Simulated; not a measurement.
**Al₂H₂ (triplet): correlated methods under varied settings at distance Al1–H3 = 1.279 Å**

Aim: run Al₂H₂ (triplet) at one geometry under a spread of methods and options, and see what each costs and gives.

Program: an electronic-structure code, Gaussian basis. Level of theory: the settings change from run to run. These are calculated values, not measurements.

20 further runs of the same task are left out: 16 that didn't finish, 4 set aside as unsound or not needed.

### 1 The geometry

The geometry derives from a PBE0/def2-TZVP stationary point (not a proven minimum). One bond is set to the value named and the two fragments are kept rigid.

4 atoms, charge 0, spin multiplicity 3.

Atoms are counted from 1 here; the program's logs count them from 0.

Bond lengths: Al1–Al2 2.300 Å, Al1–H3 1.279 Å, Al2–H4 1.575 Å. Angles: Al2–Al1–H3 180.0°, Al1–Al2–H4 180.0°.

### 2 CCSD(T) on UHF/STO-3G

File in.yaml:

```yaml
crystal:
  periodic: [false, false, false]
  atoms:
    - {symbol: Al, position_ang: [0.000000, 0.000000, 1.223892]}
    - {symbol: Al, position_ang: [0.000000, 0.000000, -1.076120]}
    - {symbol: H, position_ang: [0.000000, 0.000000, 2.502892]}
    - {symbol: H, position_ang: [0.000000, 0.000000, -2.650663]}
basis:
  gaussian: {orbitals: STO-3G}
magnetization: {spin_polarized: true, initial_magnetization: 2}
hamiltonian: {pseudopotentials: {relativity: none}}
correlation: {method: ccsd_t, electrons: outside_noble_gas}
output: {forces: true}
```

Run with:

```bash
$ dft run in.yaml --threads 1 --pin off --events-out ev --progress --plain --max-ram 2393MiB
```

The log of the run (excerpt; [...] marks lines left out):

```text
Functional definition: HF
  name "HF"
  cite "Fock, Z. Phys. 61, 126 (1930) doi:10.1007/BF01340294"
  parent pbe
[...]
210 factors; integrals over basis functions are off by at most 5.6e-5 eV
[...]
mean field -13031.40703123 eV, -478.8953753929 hartree, gradient 1.6e-6 eV, S^2 2.028128; 13 other end points of the search recorded, 0 dependent functions left out
determinant -13031.40703123 eV, -478.8953753929 hartree, with singles and doubles -13033.89066160 eV, -478.9866471254 hartree
determinant -13031.31649105 eV, -478.8920481027 hartree, with singles and doubles -13033.88593502 eV, -478.9864734268 hartree
determinant -13030.57979120 eV, -478.8649748823 hartree, with singles and doubles -13032.49678966 eV, -478.9354232763 hartree
determinant -13029.74157774 eV, -478.8341711059 hartree, with singles and doubles -13031.41622632 eV, -478.8957133063 hartree
determinant -13031.40703123 eV, -478.8953753929 hartree, with singles and doubles -13033.88889536 eV, -478.9865822171 hartree
determinant -13031.31649105 eV, -478.8920481027 hartree, with singles and doubles -13033.88602063 eV, -478.9864765728 hartree
10 core orbitals not correlated: weight in the atoms' cores, before any rotation towards them, 0.999 or more for the frozen orbitals, at most 0.001 for the correlated occupied ones
reference -13031.31649105 eV, -478.8920481026 hartree; 5, 3 occupied and 5, 7 virtual orbitals, 210 factors
second order -1.88947114 eV of doubles, -0.00000000 eV of singles
cycle   1  -2.28289879 eV  change   -4.9e-1 eV  update   7.2e-2
[...]
cycle  13  -2.56953051 eV  change    8.5e-7 eV  update   4.8e-7
perturbative correction -0.04784090 eV, -0.0017581206 hartree
WARN: these amplitudes may be one of several solutions (largest doubles amplitude 0.20, level shift 0.82 eV)
[...]
Total energy: -13033.93386246 eV, -478.9882347278 hartree
Atom 0 at     0.000000     0.000000     1.223892 Å, force    -0.000000     0.000000   -11.389738 eV/Å
Atom 1 at     0.000000     0.000000    -1.076120 Å, force     0.000000     0.000000     2.603663 eV/Å
Atom 2 at     0.000000     0.000000     2.502892 Å, force    -0.000000     0.000000     7.523273 eV/Å
Atom 3 at     0.000000     0.000000    -2.650663 Å, force    -0.000000    -0.000000     1.262801 eV/Å
Dipole moment:     0.000000     0.000000     0.054562 e Å
```

Wall time 1.3 s (1 thread of AMD EPYC 7R43, shared host).

From the report: ⟨S²⟩ of the determinant 2.026 (pure triplet: 2.00); correlation -2.6174 eV; T1 0.012; largest double amplitude 0.20. The report flags that the cluster equations may have other roots.

### 3 NEVPT4(SD)(2,5)/STO-3G

File in.yaml:

```yaml
crystal:
  periodic: [false, false, false]
  atoms:
    - {symbol: Al, position_ang: [0.000000, 0.000000, 1.223892]}
    - {symbol: Al, position_ang: [0.000000, 0.000000, -1.076120]}
    - {symbol: H, position_ang: [0.000000, 0.000000, 2.502892]}
    - {symbol: H, position_ang: [0.000000, 0.000000, -2.650663]}
basis:
  gaussian: {orbitals: STO-3G, fitting: {mean_field: def2-universal-jkfit}}
magnetization: {spin_polarized: false, initial_magnetization: 2}
correlation: {method: fic_nevpt4_sd, electrons: outside_noble_gas, active_space: {window: {electrons: 2, orbitals: 5}}}
```

Same command.

The log of the run (excerpt; [...] marks lines left out):

```text
Functional definition: HF
  name "HF"
  cite "Fock, Z. Phys. 61, 126 (1930) doi:10.1007/BF01340294"
  parent pbe
[...]
292 factors; integrals over basis functions are off by at most 7.0e-3 eV
[...]
mean field -13031.30997801 eV, -478.8918087529 hartree, gradient 8.9e-7 eV, S^2 2.000000; 11 other end points of the search recorded, 0 dependent functions left out
reference -13031.30997801 eV, -478.8918087529 hartree; 15, 13 occupied and 5, 7 virtual orbitals, 292 factors
state -13031.93508879 eV, -478.9147811503 hartree
state -13031.93508879 eV, -478.9147811503 hartree; corrected -13033.82434762 eV, -478.9842101314 hartree
WARN: 1 active orbitals are nearly empty or full. The corrections depend on them more than the energy does, and are more stable in an active space without them
Total energy: -13033.82434762 eV, -478.9842101314 hartree
```

Run time: 1.8 s. Hardware: 1 thread of AMD EPYC 7R43, shared host.

From the report: 8 determinants; active occupations 0.93, 0.93, 0.07, 0.07, 0.00. The report marks this result as in doubt.

### 4 MP2 on UHF/cc-pVDZ

File in.yaml:

```yaml
crystal:
  periodic: [false, false, false]
  atoms:
    - {symbol: Al, position_ang: [0.000000, 0.000000, 1.223892]}
    - {symbol: Al, position_ang: [0.000000, 0.000000, -1.076120]}
    - {symbol: H, position_ang: [0.000000, 0.000000, 2.502892]}
    - {symbol: H, position_ang: [0.000000, 0.000000, -2.650663]}
basis:
  gaussian: {orbitals: cc-pVDZ, fitting: {mean_field: def2-universal-jkfit}}
magnetization: {spin_polarized: true, initial_magnetization: 2}
correlation: {method: mp2, electrons: all}
accuracy: high
scf: {lower_state_search: light}
output: {forces: true}
```

Same command.

The log of the run (excerpt; [...] marks lines left out):

```text
Functional definition: HF
  name "HF"
  cite "Fock, Z. Phys. 61, 126 (1930) doi:10.1007/BF01340294"
  parent pbe
[...]
292 factors; integrals over basis functions are off by at most 3.6e-1 eV
[...]
mean field -13194.43667070 eV, -484.8866041379 hartree, gradient 1.3e-8 eV, S^2 2.018128; 0 other end points of the search recorded, 0 dependent functions left out
reference -13194.43667070 eV, -484.8866041379 hartree; 15, 13 occupied and 31, 33 virtual orbitals, 292 factors
second order -3.05213912 eV of doubles, -0.00000000 eV of singles
[...]
Total energy: -13197.48880982 eV, -484.9987681817 hartree
Atom 0 at     0.000000     0.000000     1.223892 Å, force     0.000000     0.000000    -7.425333 eV/Å
Atom 1 at     0.000000     0.000000    -1.076120 Å, force    -0.000000    -0.000000    -0.253647 eV/Å
Atom 2 at     0.000000     0.000000     2.502892 Å, force    -0.000000    -0.000000     7.690700 eV/Å
Atom 3 at     0.000000     0.000000    -2.650663 Å, force    -0.000000     0.000000    -0.011719 eV/Å
Dipole moment:    -0.000000     0.000000     0.077167 e Å
```

Run time: 0.94 s. Hardware: 1 thread of AMD EPYC 7R43, shared host.

From the report: ⟨S²⟩ of the determinant 2.018 (pure triplet: 2.00).

### 5 CASCI(4,8)/STO-3G

File in.yaml:

```yaml
crystal:
  periodic: [false, false, false]
  atoms:
    - {symbol: Al, position_ang: [0.000000, 0.000000, 1.223892]}
    - {symbol: Al, position_ang: [0.000000, 0.000000, -1.076120]}
    - {symbol: H, position_ang: [0.000000, 0.000000, 2.502892]}
    - {symbol: H, position_ang: [0.000000, 0.000000, -2.650663]}
basis:
  gaussian: {orbitals: STO-3G}
magnetization: {spin_polarized: false, initial_magnetization: 2}
hamiltonian: {pseudopotentials: {relativity: none}}
correlation: {active_space: {window: {electrons: 4, orbitals: 8}, fixed_orbitals: true, states: [{multiplicity: 3, weights: [1, 1]}]}}
scf: {lower_state_search: off}
output: {forces: true}
```

The command is unchanged.

The log of the run (excerpt; [...] marks lines left out):

```text
Functional definition: HF
  name "HF"
  cite "Fock, Z. Phys. 61, 126 (1930) doi:10.1007/BF01340294"
  parent pbe
[...]
322 factors; integrals over basis functions are off by at most 2.6e-8 eV
[...]
mean field -13031.29570105 eV, -478.8912840840 hartree, gradient 7.5e-7 eV, S^2 2.000000; 1 other end points of the search recorded, 0 dependent functions left out
reference -13031.29570105 eV, -478.8912840840 hartree; 15, 13 occupied and 5, 7 virtual orbitals, 322 factors
state -13032.58262093 eV, -478.9385775174 hartree
state -13031.23824562 eV, -478.8891726360 hartree
[...]
Total energy: -13031.91043327 eV, -478.9138750767 hartree
Atom 0 at     0.000000     0.000000     1.223892 Å, force     0.000000     0.000000    -8.397236 eV/Å
Atom 1 at     0.000000     0.000000    -1.076120 Å, force    -0.000000    -0.000000    -0.440985 eV/Å
Atom 2 at     0.000000     0.000000     2.502892 Å, force    -0.000000    -0.000000     7.800038 eV/Å
Atom 3 at     0.000000     0.000000    -2.650663 Å, force     0.000000     0.000000     1.038183 eV/Å
Dipole moment:    -0.000000     0.000000     0.161949 e Å
Checks for a lower state left out: starts, cluster_reference, orbital_swaps, neighbouring_geometries, increment
```

It took 0.61 s on 1 thread of AMD EPYC 7R43, shared host.

From the report: 192 determinants; active occupations (of the averaged states) 1.96, 0.96, 0.52, 0.47, 0.05, 0.03, 0.01, 0.00.

### 6 BCCD on UHF/def2-mTZVP

File in.yaml:

```yaml
crystal:
  periodic: [false, false, false]
  atoms:
    - {symbol: Al, position_ang: [0.000000, 0.000000, 1.223892]}
    - {symbol: Al, position_ang: [0.000000, 0.000000, -1.076120]}
    - {symbol: H, position_ang: [0.000000, 0.000000, 2.502892]}
    - {symbol: H, position_ang: [0.000000, 0.000000, -2.650663]}
basis:
  gaussian: {orbitals: def2-mTZVP}
magnetization: {spin_polarized: true, initial_magnetization: 2}
correlation: {method: bccd, electrons: outside_noble_gas, diis_vectors: 12}
scf: {lower_state_search: off}
```

Launched as before.

The log of the run (excerpt; [...] marks lines left out):

```text
Functional definition: HF
  name "HF"
  cite "Fock, Z. Phys. 61, 126 (1930) doi:10.1007/BF01340294"
  parent pbe
[...]
458 factors; integrals over basis functions are off by at most 1.0e-3 eV
[...]
mean field -13194.21610379 eV, -484.8784984533 hartree, gradient 4.6e-6 eV, S^2 2.022738; 0 other end points of the search recorded, 0 dependent functions left out
10 core orbitals not correlated: weight in the atoms' cores, before any rotation towards them, 1.000 or more for the frozen orbitals, at most 0.000 for the correlated occupied ones
reference -13194.21610379 eV, -484.8784984533 hartree; 5, 3 occupied and 35, 37 virtual orbitals, 458 factors
second order -2.11227939 eV of doubles, -0.00000000 eV of singles
cycle   1  -2.56797844 eV  change   -4.6e-1 eV  update   6.8e-2
[...]
cycle  11  -2.78445542 eV  change   -7.4e-6 eV  update   4.1e-6
Total energy: -13197.00055921 eV, -484.9808253027 hartree
Checks for a lower state left out: stability, starts, cluster_reference, orbital_swaps, neighbouring_geometries, increment
```

It took 1.4 s on 1 thread of AMD EPYC 7R43, shared host.

From the report: ⟨S²⟩ of the determinant 2.023 (pure triplet: 2.00); correlation -2.7845 eV; largest double amplitude 0.09.

### 7 MRCISD+Q(4,3)/STO-3G

File in.yaml:

```yaml
crystal:
  periodic: [false, false, false]
  atoms:
    - {symbol: Al, position_ang: [0.000000, 0.000000, 1.223892]}
    - {symbol: Al, position_ang: [0.000000, 0.000000, -1.076120]}
    - {symbol: H, position_ang: [0.000000, 0.000000, 2.502892]}
    - {symbol: H, position_ang: [0.000000, 0.000000, -2.650663]}
basis:
  gaussian: {orbitals: STO-3G}
magnetization: {spin_polarized: false, initial_magnetization: 2}
hamiltonian: {pseudopotentials: {relativity: scalar}}
correlation: {method: fic_mrcisd_q, electrons: valence, active_space: {window: {electrons: 4, orbitals: 3}}}
scf: {lower_state_search: off}
```

Same command.

The log of the run (excerpt; [...] marks lines left out):

```text
Functional definition: HF
  name "HF"
  cite "Fock, Z. Phys. 61, 126 (1930) doi:10.1007/BF01340294"
  parent pbe
[...]
210 factors; integrals over basis functions are off by at most 5.6e-5 eV
[...]
mean field -13048.73679192 eV, -479.5322323517 hartree, gradient 6.6e-6 eV, S^2 2.000000; 0 other end points of the search recorded, 0 dependent functions left out
reference -13048.73679192 eV, -479.5322323517 hartree; 15, 13 occupied and 5, 7 virtual orbitals, 210 factors
state -13049.52409542 eV, -479.5611652214 hartree
contracted CI cycle   1: correlation 0.00000000 eV, 0.0000000000 hartree, residual 8.00e0 eV
contracted CI cycle   2: correlation -2.09223780 eV, -0.0768883211 hartree, residual 1.63e0 eV
contracted CI cycle   3: correlation -2.27124929 eV, -0.0834668720 hartree, residual 1.01e0 eV
contracted CI cycle   4: correlation -2.33989840 eV, -0.0859896801 hartree, residual 7.08e-1 eV
contracted CI cycle   5: correlation -2.35915506 eV, -0.0866973493 hartree, residual 2.87e-1 eV
contracted CI cycle   6: correlation -2.36247248 eV, -0.0868192623 hartree, residual 1.28e-1 eV
contracted CI cycle   7: correlation -2.36295483 eV, -0.0868369884 hartree, residual 4.95e-2 eV
contracted CI cycle   8: correlation -2.36302610 eV, -0.0868396076 hartree, residual 1.62e-2 eV
contracted CI cycle   9: correlation -2.36303312 eV, -0.0868398656 hartree, residual 5.82e-3 eV
contracted CI cycle  10: correlation -2.36303419 eV, -0.0868399047 hartree, residual 2.07e-3 eV
contracted CI cycle  11: correlation -2.36303432 eV, -0.0868399096 hartree, residual 7.26e-4 eV
contracted CI cycle  12: correlation -2.36303434 eV, -0.0868399102 hartree, residual 2.45e-4 eV
state -13049.52409542 eV, -479.5611652214 hartree; corrected -13052.29150898 eV, -479.6628657940 hartree
WARN: 1 active orbitals are nearly empty or full. The corrections depend on them more than the energy does, and are more stable in an active space without them
Total energy: -13052.29150898 eV, -479.6628657940 hartree
Relativity: scalar
Checks for a lower state left out: stability, starts, cluster_reference, orbital_swaps, neighbouring_geometries, increment
```

Run time: 0.88 s. Hardware: 1 thread of AMD EPYC 7R43, shared host.

From the report: 5 determinants; active occupations 2.00, 1.00, 1.00. The report marks this result as in doubt.

### 8 CASSCF(6,7)/6-31G

File in.yaml:

```yaml
crystal:
  periodic: [false, false, false]
  atoms:
    - {symbol: Al, position_ang: [0.000000, 0.000000, 1.223892]}
    - {symbol: Al, position_ang: [0.000000, 0.000000, -1.076120]}
    - {symbol: H, position_ang: [0.000000, 0.000000, 2.502892]}
    - {symbol: H, position_ang: [0.000000, 0.000000, -2.650663]}
basis:
  gaussian: {orbitals: 6-31G}
magnetization: {spin_polarized: false, initial_magnetization: 2}
correlation: {active_space: {window: {electrons: 6, orbitals: 7}}}
accuracy: high
scf: {lower_state_search: off}
output: {forces: true}
```

Same command.

The log of the run (excerpt; [...] marks lines left out):

```text
Functional definition: HF
  name "HF"
  cite "Fock, Z. Phys. 61, 126 (1930) doi:10.1007/BF01340294"
  parent pbe
[...]
619 factors; integrals over basis functions are off by at most 3.9e-9 eV
[...]
mean field -13192.58104802 eV, -484.8184112621 hartree, gradient 4.1e-8 eV, S^2 2.000000; 0 other end points of the search recorded, 0 dependent functions left out
reference -13192.58104802 eV, -484.8184112621 hartree; 15, 13 occupied and 15, 17 virtual orbitals, 619 factors
state -13193.42320404 eV, -484.8493599250 hartree
[...]
Total energy: -13193.42320404 eV, -484.8493599250 hartree
Atom 0 at     0.000000     0.000000     1.223892 Å, force    -0.000000     0.000000    -7.284603 eV/Å
Atom 1 at     0.000000     0.000000    -1.076120 Å, force     0.000000    -0.000000    -0.266233 eV/Å
Atom 2 at     0.000000     0.000000     2.502892 Å, force     0.000000    -0.000000     8.035464 eV/Å
Atom 3 at     0.000000     0.000000    -2.650663 Å, force    -0.000000     0.000000    -0.484629 eV/Å
Dipole moment:     0.000000    -0.000000     0.059262 e Å
Checks for a lower state left out: stability, starts, cluster_reference, orbital_swaps, neighbouring_geometries, increment
```

It took 2.7 s on 1 thread of AMD EPYC 7R43, shared host.

From the report: 1,225 determinants; active occupations 1.99, 1.96, 0.98, 0.98, 0.04, 0.03, 0.03.

### 9 CCSD/cc-pVDZ

Edit in.yaml of step 8 so:

```diff
@@ -8,7 +8,7 @@
 basis:
-  gaussian: {orbitals: 6-31G}
+  gaussian: {orbitals: cc-pVDZ}
 magnetization: {spin_polarized: false, initial_magnetization: 2}
-correlation: {active_space: {window: {electrons: 6, orbitals: 7}}}
-accuracy: high
-scf: {lower_state_search: off}
+hamiltonian: {xc: {name: PBE}}
+correlation: {method: ccsd, electrons: all}
+scf: {lower_state_search: light}
 output: {forces: true}
```

Same command.

The log of the run (excerpt; [...] marks lines left out):

```text
Functional definition: PBE
  name "PBE"
  cite "Perdew, Burke & Ernzerhof, Phys. Rev. Lett. 77, 3865 (1996) doi:10.1103/PhysRevLett.77.3865"
  parent pbe
[...]
448 factors; integrals over basis functions are off by at most 1.2e-3 eV
[...]
mean field -13215.14633317 eV, -485.6476701961 hartree, gradient 8.2e-7 eV, S^2 2.000000; 0 other end points of the search recorded, 0 dependent functions left out
[...]
reference -13193.90971375 eV, -484.8672388271 hartree; 15, 13 occupied and 31, 33 virtual orbitals, 448 factors
second order -3.37140008 eV of doubles, -0.37643539 eV of singles
cycle   1  -4.20947074 eV  change   -4.6e-1 eV  update   5.9e-2
[...]
cycle  12  -4.39705574 eV  change    2.3e-7 eV  update   8.2e-7
[...]
Total energy: -13198.30676949 eV, -485.0288276450 hartree
Atom 0 at     0.000000     0.000000     1.223892 Å, force     0.000000     0.000000    -7.358130 eV/Å
Atom 1 at     0.000000     0.000000    -1.076120 Å, force    -0.000000    -0.000000    -0.243183 eV/Å
Atom 2 at     0.000000     0.000000     2.502892 Å, force    -0.000000    -0.000000     7.665230 eV/Å
Atom 3 at     0.000000     0.000000    -2.650663 Å, force     0.000000    -0.000000    -0.063917 eV/Å
Dipole moment:     0.000000     0.000000     0.075980 e Å
```

It took 20 s on 1 thread of AMD EPYC 7R43, shared host.

From the report: correlation -4.3971 eV; T1 0.016; largest double amplitude 0.08. The orbitals are Kohn-Sham ones, so correlation energy and T1 don't compare with those on Hartree-Fock orbitals.

### 10 CCSDT(Q)/cc-pVDZ

Edit in.yaml of step 9 so:

```diff
@@ -9,6 +9,4 @@
   gaussian: {orbitals: cc-pVDZ}
-magnetization: {spin_polarized: false, initial_magnetization: 2}
+magnetization: {spin_polarized: true, initial_magnetization: 2}
 hamiltonian: {xc: {name: PBE}}
-correlation: {method: ccsd, electrons: all}
-scf: {lower_state_search: light}
-output: {forces: true}
+correlation: {method: ccsdt_q, electrons: valence}
```

The command is unchanged.

The log of the run (excerpt; [...] marks lines left out):

```text
Functional definition: PBE
  name "PBE"
  cite "Perdew, Burke & Ernzerhof, Phys. Rev. Lett. 77, 3865 (1996) doi:10.1103/PhysRevLett.77.3865"
  parent pbe
[...]
830 factors; integrals over basis functions are off by at most 1.9e-7 eV
[...]
mean field -13215.17331054 eV, -485.6486615963 hartree, gradient 1.4e-6 eV, S^2 2.006347; 0 other end points of the search recorded, 0 dependent functions left out
10 core orbitals not correlated: weight in the atoms' cores, before any rotation towards them, 1.000 or more for the frozen orbitals, at most 0.000 for the correlated occupied ones
reference -13193.96776179 eV, -484.8693720530 hartree; 5, 3 occupied and 31, 33 virtual orbitals, 830 factors
second order -3.01512453 eV of doubles, -0.21458503 eV of singles
cycle   1  -3.73930156 eV  change   -5.1e-1 eV  update   7.0e-2
[...]
cycle  16  -4.08734755 eV  change    4.9e-7 eV  update   4.2e-7
perturbative correction -0.00701878 eV, -0.0002579354 hartree
Total energy: -13198.06212812 eV, -485.0198372404 hartree
```

Wall time 24 s (1 thread of AMD EPYC 7R43, shared host).

From the report: ⟨S²⟩ of the determinant 2.006 (pure triplet: 2.00); correlation -4.0944 eV; T1 0.023; largest double amplitude 0.09. The orbitals are Kohn-Sham ones, so correlation energy and T1 don't compare with those on Hartree-Fock orbitals.

### 11 All runs side by side

Where basis and cores are those of an earlier UCCSDT(Q)/cc-pVDZ run (-13198.2043 eV), and the state is the same kind, the miss against it is given. † marks a result that the program doubts.

```tsv
level	correlated	functions	energy (eV)	from UCCSDT(Q) (meV)	time
CCSD(T) on UHF/STO-3G †	outside noble gas	20	-13033.9339		1.3 s
NEVPT4(SD)(2,5)/STO-3G †	outside noble gas	20	-13033.8243		1.8 s
MP2 on UHF/cc-pVDZ	all	46	-13197.4888		0.94 s
CASCI(4,8)/STO-3G (mean of several states)		20	-13031.9104		0.61 s
BCCD on UHF/def2-mTZVP	outside noble gas	50	-13197.0006		1.4 s
MRCISD+Q(4,3)/STO-3G (relativity set) †	valence	20	-13052.2915		0.88 s
CASSCF(6,7)/6-31G		30	-13193.4232		2.7 s
CCSD/cc-pVDZ (on PBE orbitals)	all	46	-13198.3068		20 s
CCSDT(Q)/cc-pVDZ (on PBE orbitals)	valence	46	-13198.0621	142.2	24 s
```

### 12 Results

```
quantity                                               value
    runs                                                   9
quickest  CASCI(4,8)/STO-3G (mean of several states), 0.61 s
 slowest            CCSDT(Q)/cc-pVDZ (on PBE orbitals), 24 s
```

What this shows: Total energies in different bases, with other cores or another treatment of relativity can't be set against each other. CCSDT(Q)/cc-pVDZ (on PBE orbitals) took 39 times as long as CASCI(4,8)/STO-3G (mean of several states); the jobs differ in more than the method. Cores frozen from Kohn-Sham orbitals shift the total energy.
